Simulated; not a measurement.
**AlNaH (doublet): the correlation ladder at distance Al1–H3 = 1.321 Å, cc-pVDZ**

Aim: climb from Hartree-Fock through coupled cluster and multireference methods for AlNaH (doublet) at one geometry and basis, and see what each rung misses.

The runs use an electronic-structure code, Gaussian basis; cc-pVDZ, core rule «outside noble gas», up to 10 orbitals frozen.

To be run: UHF; CCSD(T) on ROHF; CCSD(T) on UHF; BCCD(T) on ROHF; CISD; CCSDT(Q) on ROHF; CCSDT(Q) on UHF; CASSCF and MRCISD+Q, 3 electrons in 3 orbitals; CASSCF and NEVPT2, 3 electrons in 3 orbitals; Full CI.

35 further runs of the same task are left out: 22 for a known fault of the program, 10 that didn't finish, 3 set aside as unsound or not needed.

### Step 1. The geometry

The geometry derives from a PBE0/def2-TZVP stationary point (not a proven minimum). One bond is set to the value named and the two fragments are kept rigid.

3 atoms, charge 0, spin multiplicity 2.

Atoms are counted from 1 here; the program's logs count them from 0.

Bond lengths: Al1–H3 1.321 Å.

Coordinates:

```xyz
3
charge 0, multiplicity 2
Al    0.00000   -0.40742    0.72964
Na    0.00000   -0.24937   -2.24190
H     0.00000    0.65679    1.51226
```

In the tables R marks a restricted open-shell determinant and U an unrestricted one; 'pair' is the active space of 3 electrons in 3 orbitals; energies count from the table's Hartree-Fock row.

### Step 2. UHF

in.yaml

```yaml
crystal:
  periodic: [false, false, false]
  atoms:
    - {symbol: Al, position_ang: [0.000000, -0.407422, 0.729636]}
    - {symbol: Na, position_ang: [0.000000, -0.249365, -2.241896]}
    - {symbol: H, position_ang: [0.000000, 0.656787, 1.512259]}
basis:
  gaussian: {orbitals: cc-pVDZ}
magnetization: {spin_polarized: true, initial_magnetization: 1}
hamiltonian: {xc: hf}
output: {orbitals: {seedname: orbitals}}
```

The run is started by

```
dft run in.yaml --threads 1 --pin off --events-out ev --progress --plain --max-ram 2393MiB
```

Output:

```text
Functional definition: HF
  name "HF"
  cite "Fock, Z. Phys. 61, 126 (1930) doi:10.1007/BF01340294"
  parent pbe
  exchange = exact_x
  correlation = 0
391 factors; integrals over basis functions are off by at most 1.0e-3 eV
mean field evaluation 1: about -11000.5590 eV, gradient 4.8e0 eV
mean field evaluation 2: about -11000.5770 eV, gradient 4.8e0 eV
mean field evaluation 4: about -11001.0182 eV, gradient 7.4e-1 eV
mean field evaluation 8: about -11001.0586 eV, gradient 1.5e-1 eV
mean field evaluation 16: about -11001.0614 eV, gradient 3.4e-5 eV
mean field evaluation 32: about -11001.0559 eV, gradient 1.2e-1 eV
mean field evaluation 64: about -11000.4317 eV, gradient 7.0e-1 eV
mean field evaluation 96: about -11000.9490 eV, gradient 6.8e-1 eV
mean field evaluation 128: about -11000.4646 eV, gradient 1.6e-1 eV
mean field evaluation 160: about -11001.0614 eV, gradient 2.7e-3 eV
mean field evaluation 192: about -10983.9848 eV, gradient 1.2e1 eV
mean field -11001.06143412 eV, -404.2815509167 hartree, gradient 7.7e-6 eV, S^2 0.842523; 5 other end points of the search recorded, 0 dependent functions left out
reference -11001.06143412 eV, -404.2815509167 hartree; 13, 12 occupied and 28, 29 virtual orbitals, 391 factors
Total energy: -11001.06143412 eV, -404.2815509167 hartree
```

It took 0.9 s on 1 thread of AMD EPYC 7B13, shared host.

From the report: ⟨S²⟩ of the determinant 0.843 (pure doublet: 0.75).

### Step 3. CCSD(T) on ROHF

in.yaml, as its differences from that of step 2:

```diff
@@ -8,4 +8,3 @@
   gaussian: {orbitals: cc-pVDZ}
-magnetization: {spin_polarized: true, initial_magnetization: 1}
-hamiltonian: {xc: hf}
-output: {orbitals: {seedname: orbitals}}
+magnetization: {spin_polarized: false, initial_magnetization: 1}
+correlation: {method: ccsd_t, electrons: outside_noble_gas}
```

The command is unchanged.

Output (excerpt; [...] marks lines left out):

```text
Functional definition: HF
  name "HF"
  cite "Fock, Z. Phys. 61, 126 (1930) doi:10.1007/BF01340294"
  parent pbe
[...]
391 factors; integrals over basis functions are off by at most 1.0e-3 eV
[...]
mean field -11000.90489399 eV, -404.2757981731 hartree, gradient 2.7e-6 eV, S^2 0.750000; 18 other end points of the search recorded, 0 dependent functions left out
[...]
determinant -11000.90489399 eV, -404.2757981731 hartree, with singles and doubles -11003.19550254 eV, -404.3599764844 hartree
determinant -11000.32467986 eV, -404.2544756971 hartree, with singles and doubles -11002.63053321 eV, -404.3392142445 hartree
determinant -10999.64618554 eV, -404.2295414906 hartree, with singles and doubles -11001.93328837 eV, -404.3135909694 hartree
determinant -10998.75313852 eV, -404.1967226178 hartree, with singles and doubles -11000.93278221 eV, -404.2768230463 hartree
determinant -10998.40086984 eV, -404.1837769827 hartree, with singles and doubles -11000.66858057 eV, -404.2671138149 hartree
determinant -10998.39138814 eV, -404.1834285365 hartree, with singles and doubles -11000.98369601 eV, -404.2786940938 hartree
determinant -10998.04869353 eV, -404.1708347420 hartree, with singles and doubles -11000.16322092 eV, -404.2485421903 hartree
determinant -10997.44929988 eV, -404.1488074317 hartree, with singles and doubles -10999.77153810 eV, -404.2341481123 hartree
10 core orbitals not correlated: weight in the atoms' cores, before any rotation towards them, 1.000 or more for the frozen orbitals, at most 0.000 for the correlated occupied ones
reference -11000.90489399 eV, -404.2757981731 hartree; 3, 2 occupied and 28, 29 virtual orbitals, 391 factors
second order -1.64828140 eV of doubles, -0.05498483 eV of singles
cycle   1  -2.29051023 eV  change    9.8e-5 eV  update   1.9e-3
[...]
cycle  10  -2.29085337 eV  change    1.2e-6 eV  update   2.3e-6
perturbative correction -0.05141896 eV, -0.0018896118 hartree
Total energy: -11003.24716631 eV, -404.3618750932 hartree
```

Wall time 3.5 s (1 thread of AMD EPYC 7B13, shared host).

From the report: correlation -2.3423 eV; T1 0.034; largest double amplitude 0.06.

### Step 4. CCSD(T) on UHF

in.yaml, as its differences from that of step 3:

```diff
@@ -8,3 +8,3 @@
   gaussian: {orbitals: cc-pVDZ}
-magnetization: {spin_polarized: false, initial_magnetization: 1}
+magnetization: {spin_polarized: true, initial_magnetization: 1}
 correlation: {method: ccsd_t, electrons: outside_noble_gas}
```

The command is unchanged.

Output (excerpt; [...] marks lines left out):

```text
Functional definition: HF
  name "HF"
  cite "Fock, Z. Phys. 61, 126 (1930) doi:10.1007/BF01340294"
  parent pbe
[...]
391 factors; integrals over basis functions are off by at most 1.0e-3 eV
[...]
mean field -11001.06143412 eV, -404.2815509167 hartree, gradient 3.0e-6 eV, S^2 0.842524; 18 other end points of the search recorded, 0 dependent functions left out
determinant -11001.06143412 eV, -404.2815509167 hartree, with singles and doubles -11003.20294697 eV, -404.3602500623 hartree
determinant -11000.46984539 eV, -404.2598104318 hartree, with singles and doubles -11002.60807130 eV, -404.3383887846 hartree
determinant -10999.80507193 eV, -404.2353804577 hartree, with singles and doubles -11001.95549780 eV, -404.3144071510 hartree
determinant -10998.88300058 eV, -404.2014949607 hartree, with singles and doubles -11000.94111083 eV, -404.2771291174 hartree
[...]
determinant -10998.51439107 eV, -404.1879488112 hartree, with singles and doubles -11000.95654929 eV, -404.2776964704 hartree
determinant -10998.05838528 eV, -404.1711909072 hartree, with singles and doubles -11000.08190965 eV, -404.2455540564 hartree
determinant -10997.74020019 eV, -404.1594978208 hartree, with singles and doubles -10999.68727613 eV, -404.2310515419 hartree
10 core orbitals not correlated: weight in the atoms' cores, before any rotation towards them, 1.000 or more for the frozen orbitals, at most 0.000 for the correlated occupied ones
reference -11001.06143412 eV, -404.2815509167 hartree; 3, 2 occupied and 28, 29 virtual orbitals, 391 factors
second order -1.50197034 eV of doubles, -0.00000000 eV of singles
cycle   1  -2.14128071 eV  change    2.3e-4 eV  update   1.7e-3
[...]
cycle  10  -2.14159189 eV  change    2.1e-7 eV  update   5.1e-6
perturbative correction -0.04431408 eV, -0.0016285125 hartree
Total energy: -11003.24734010 eV, -404.3618814797 hartree
```

It took 3.5 s on 1 thread of AMD EPYC 7B13, shared host.

From the report: ⟨S²⟩ of the determinant 0.843 (pure doublet: 0.75); correlation -2.1859 eV; T1 0.045; largest double amplitude 0.05.

### Step 5. BCCD(T) on ROHF

in.yaml, as its differences from that of step 4:

```diff
@@ -8,3 +8,3 @@
   gaussian: {orbitals: cc-pVDZ}
-magnetization: {spin_polarized: true, initial_magnetization: 1}
-correlation: {method: ccsd_t, electrons: outside_noble_gas}
+magnetization: {spin_polarized: false, initial_magnetization: 1}
+correlation: {method: bccd_t, electrons: outside_noble_gas}
```

Same command.

Output (excerpt; [...] marks lines left out):

```text
Functional definition: HF
  name "HF"
  cite "Fock, Z. Phys. 61, 126 (1930) doi:10.1007/BF01340294"
  parent pbe
[...]
391 factors; integrals over basis functions are off by at most 1.0e-3 eV
[...]
mean field -11000.90489399 eV, -404.2757981731 hartree, gradient 2.7e-6 eV, S^2 0.750000; 18 other end points of the search recorded, 0 dependent functions left out
[...]
determinant -11000.90489399 eV, -404.2757981731 hartree, with singles and doubles -11003.19550254 eV, -404.3599764844 hartree
determinant -11000.32467986 eV, -404.2544756971 hartree, with singles and doubles -11002.63053321 eV, -404.3392142445 hartree
determinant -10999.64618554 eV, -404.2295414906 hartree, with singles and doubles -11001.93328837 eV, -404.3135909694 hartree
determinant -10998.75313852 eV, -404.1967226178 hartree, with singles and doubles -11000.93278221 eV, -404.2768230463 hartree
determinant -10998.40086984 eV, -404.1837769827 hartree, with singles and doubles -11000.66858057 eV, -404.2671138149 hartree
determinant -10998.39138814 eV, -404.1834285365 hartree, with singles and doubles -11000.98369601 eV, -404.2786940938 hartree
determinant -10998.04869353 eV, -404.1708347420 hartree, with singles and doubles -11000.16322092 eV, -404.2485421903 hartree
determinant -10997.44929988 eV, -404.1488074317 hartree, with singles and doubles -10999.77153810 eV, -404.2341481123 hartree
10 core orbitals not correlated: weight in the atoms' cores, before any rotation towards them, 1.000 or more for the frozen orbitals, at most 0.000 for the correlated occupied ones
reference -11000.90489399 eV, -404.2757981731 hartree; 3, 2 occupied and 28, 29 virtual orbitals, 391 factors
second order -1.64828140 eV of doubles, -0.05498483 eV of singles
cycle   1  -2.29512448 eV  change   -4.5e-3 eV  update   5.0e-3
[...]
cycle  11  -2.29296351 eV  change   -3.6e-8 eV  update   6.0e-6
perturbative correction -0.04933270 eV, -0.0018129432 hartree
Total energy: -11003.24719020 eV, -404.3618759710 hartree
```

Run time: 3.6 s. Hardware: 1 thread of AMD EPYC 7B13, shared host.

From the report: correlation -2.3423 eV; largest double amplitude 0.06.

### Step 6. CISD

in.yaml, as its differences from that of step 5:

```diff
@@ -9,2 +9,2 @@
 magnetization: {spin_polarized: false, initial_magnetization: 1}
-correlation: {method: bccd_t, electrons: outside_noble_gas}
+correlation: {active_space: {ras: {orbitals: [2, 1, 28], electrons: 5, max_holes: 2, max_particles: 2}, fixed_orbitals: true}}
```

The command is unchanged.

Output (excerpt; [...] marks lines left out):

```text
Functional definition: HF
  name "HF"
  cite "Fock, Z. Phys. 61, 126 (1930) doi:10.1007/BF01340294"
  parent pbe
[...]
391 factors; integrals over basis functions are off by at most 1.0e-3 eV
[...]
mean field -11000.90489399 eV, -404.2757981731 hartree, gradient 2.7e-6 eV, S^2 0.750000; 12 other end points of the search recorded, 0 dependent functions left out
reference -11000.90489399 eV, -404.2757981731 hartree; 13, 12 occupied and 28, 29 virtual orbitals, 391 factors
state -11003.11394212 eV, -404.3569791944 hartree
Total energy: -11003.11394212 eV, -404.3569791944 hartree
```

It took 1.1 s on 1 thread of AMD EPYC 7B13, shared host.

From the report: 4,981 determinants.

### Step 7. CCSDT(Q) on ROHF

in.yaml, as its differences from that of step 6:

```diff
@@ -9,2 +9,2 @@
 magnetization: {spin_polarized: false, initial_magnetization: 1}
-correlation: {active_space: {ras: {orbitals: [2, 1, 28], electrons: 5, max_holes: 2, max_particles: 2}, fixed_orbitals: true}}
+correlation: {method: ccsdt_q, electrons: outside_noble_gas}
```

The command is unchanged.

Output (excerpt; [...] marks lines left out):

```text
Functional definition: HF
  name "HF"
  cite "Fock, Z. Phys. 61, 126 (1930) doi:10.1007/BF01340294"
  parent pbe
[...]
751 factors; integrals over basis functions are off by at most 1.5e-7 eV
[...]
mean field -11000.90494578 eV, -404.2758000763 hartree, gradient 4.2e-6 eV, S^2 0.750000; 18 other end points of the search recorded, 0 dependent functions left out
[...]
determinant -11000.90494578 eV, -404.2758000763 hartree, with singles and doubles -11003.19556622 eV, -404.3599788248 hartree
determinant -11000.32473712 eV, -404.2544778014 hartree, with singles and doubles -11002.63059877 eV, -404.3392166541 hartree
determinant -10999.64624945 eV, -404.2295438392 hartree, with singles and doubles -11001.93339652 eV, -404.3135949437 hartree
determinant -10998.75320855 eV, -404.1967251916 hartree, with singles and doubles -11000.93286424 eV, -404.2768260608 hartree
determinant -10998.40093888 eV, -404.1837795200 hartree, with singles and doubles -11000.66867760 eV, -404.2671173809 hartree
determinant -10998.39144087 eV, -404.1834304743 hartree, with singles and doubles -11000.98376142 eV, -404.2786964976 hartree
determinant -10998.04876297 eV, -404.1708372940 hartree, with singles and doubles -11000.16330363 eV, -404.2485452298 hartree
determinant -10997.44936092 eV, -404.1488096750 hartree, with singles and doubles -10999.77161212 eV, -404.2341508326 hartree
10 core orbitals not correlated: weight in the atoms' cores, before any rotation towards them, 1.000 or more for the frozen orbitals, at most 0.000 for the correlated occupied ones
reference -11000.90494578 eV, -404.2758000763 hartree; 3, 2 occupied and 28, 29 virtual orbitals, 751 factors
second order -1.64830472 eV of doubles, -0.05498529 eV of singles
cycle   1  -2.10443713 eV  change   -4.0e-1 eV  update   7.0e-2
[...]
cycle  21  -2.36044031 eV  change   -4.0e-9 eV  update   2.7e-7
perturbative correction -0.00155605 eV, -0.0000571839 hartree
Total energy: -11003.26694214 eV, -404.3626018415 hartree
```

Run time: 8 s. Hardware: 1 thread of AMD EPYC 7B13, shared host.

From the report: correlation -2.3620 eV; T1 0.035; largest double amplitude 0.06.

(Continued in part 2 of 2.)
